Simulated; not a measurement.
**N₂H₄ (triplet): inputs that go wrong at distance N1–H4 along a hydrogen transfer = 1.563 Å**

2 inputs are run for N₂H₄ (triplet) as typed; the log has to tell whether the result can be used and what must change.

Method: the settings change from run to run; program: unnamed code, Gaussian basis.

**1. What is computed**

The geometry derives from fragments relaxed apart (PBE0/def2-TZVP) and kept rigid, so it is no stationary point. A hydrogen atom is moved between rigid fragments.

6 atoms, charge 0, spin multiplicity 3.

Atoms are counted from 1 here; the program's logs count them from 0.

Bond lengths: N1–H2 1.012 Å, N1–H3 1.012 Å, H4–N5 1.040 Å, N5–H6 1.040 Å. Angles: H2–N1–H3 107.1°, H4–N5–H6 105.0°.

**2. Attempt 1**

Input file in.yaml:

```yaml
crystal:
  periodic: [false, false, false]
  atoms:
    - {symbol: N, position_ang: [-1.258551, 0.013798, -0.027687]}
    - {symbol: H, position_ang: [-1.555830, 0.981632, -0.027687]}
    - {symbol: H, position_ang: [-1.555830, -0.388500, 0.852572]}
    - {symbol: H, position_ang: [0.304449, 0.013798, -0.027687]}
    - {symbol: N, position_ang: [1.344449, 0.013798, -0.027687]}
    - {symbol: H, position_ang: [1.613531, -0.990428, -0.027687]}
basis:
  gaussian: {orbitals: cc-pVDZ}
magnetization: {spin_polarized: false, initial_magnetization: 2}
correlation: {method: sc_nevpt2, electrons: valence, active_space: {window: {electrons: 2, orbitals: 200}}}
scf: {lower_state_search: light}
```

The run is started by

```console
$ dft run in.yaml --threads 1 --pin off --events-out ev --progress --plain --max-ram 2393MiB
```

Output:

```text
Functional definition: HF
  name "HF"
  cite "Fock, Z. Phys. 61, 126 (1930) doi:10.1007/BF01340294"
  parent pbe
  exchange = exact_x
  correlation = 0
445 factors; integrals over basis functions are off by at most 1.5e-3 eV
mean field evaluation 1: about -3021.3543 eV, gradient 2.1e1 eV
mean field evaluation 2: about -3021.3966 eV, gradient 2.1e1 eV
mean field evaluation 4: about -3023.3200 eV, gradient 2.7e0 eV
mean field evaluation 8: about -3023.4167 eV, gradient 2.5e-1 eV
mean field evaluation 16: about -3023.4206 eV, gradient 1.6e-6 eV
mean field -3023.42057681 eV, -111.1086568496 hartree, gradient 1.6e-6 eV, S^2 2.000000; 0 other end points of the search recorded, 0 dependent functions left out
reference -3023.42057681 eV, -111.1086568496 hartree; 10, 8 occupied and 38, 40 virtual orbitals, 445 factors
Error: 2 electrons in 200 orbitals form no window around the highest filled level of the reference
```

Wall time 0.21 s (1 thread of Intel Xeon 6975P-C, shared host).

Diagnosis: The run stopped with an error. The active window can't be built from these electrons and orbitals. Fix: choose counts that fit the spin, the electrons and the basis.

**3. Attempt 2**

Input file in.yaml:

```yaml
crystal:
  periodic: [false, false, false]
  atoms:
    - {symbol: N, position_ang: [-1.258551, 0.013798, -0.027687]}
    - {symbol: H, position_ang: [-1.555830, 0.981632, -0.027687]}
    - {symbol: H, position_ang: [-1.555830, -0.388500, 0.852572]}
    - {symbol: H, position_ang: [0.304449, 0.013798, -0.027687]}
    - {symbol: N, position_ang: [1.344449, 0.013798, -0.027687]}
    - {symbol: H, position_ang: [1.613531, -0.990428, -0.027687]}
basis:
  gaussian: {orbitals: cc-pVDZ}
magnetization: {spin_polarized: false, initial_magnetization: 2}
correlation: {active_space: {ras: {orbitals: [6, 2, 38], electrons: 15, max_holes: 2, max_particles: 2}, fixed_orbitals: true}}
```

Launched as before.

Output:

```text
Functional definition: HF
  name "HF"
  cite "Fock, Z. Phys. 61, 126 (1930) doi:10.1007/BF01340294"
  parent pbe
  exchange = exact_x
  correlation = 0
445 factors; integrals over basis functions are off by at most 1.5e-3 eV
mean field evaluation 1: about -3021.3543 eV, gradient 2.1e1 eV
mean field evaluation 2: about -3021.3966 eV, gradient 2.1e1 eV
mean field evaluation 4: about -3023.3200 eV, gradient 2.7e0 eV
mean field evaluation 8: about -3023.4167 eV, gradient 2.5e-1 eV
mean field evaluation 16: about -3023.4206 eV, gradient 1.6e-6 eV
mean field -3023.42057681 eV, -111.1086568496 hartree, gradient 1.6e-6 eV, S^2 2.000000; 0 other end points of the search recorded, 0 dependent functions left out
reference -3023.42057681 eV, -111.1086568496 hartree; 10, 8 occupied and 38, 40 virtual orbitals, 445 factors
Error: 15 electrons in 46 orbitals form no window around the highest filled level of the reference
```

Wall time 0.18 s (1 thread of Intel Xeon 6975P-C, shared host).

What is wrong: The run stopped with an error. The electron count of the restricted space is wrong. Fix: count the correlated electrons again.

**4. Summary**

| attempt | level | ended | cause | time |
| --- | --- | --- | --- | --- |
| 1 | NEVPT2(2,200)/cc-pVDZ | stopped by an error | the active window can't be built from these electrons and orbitals | 0.21 s |
| 2 | CISD/cc-pVDZ | stopped by an error | the electron count of the restricted space is wrong | 0.18 s |

2 stopped by an error.
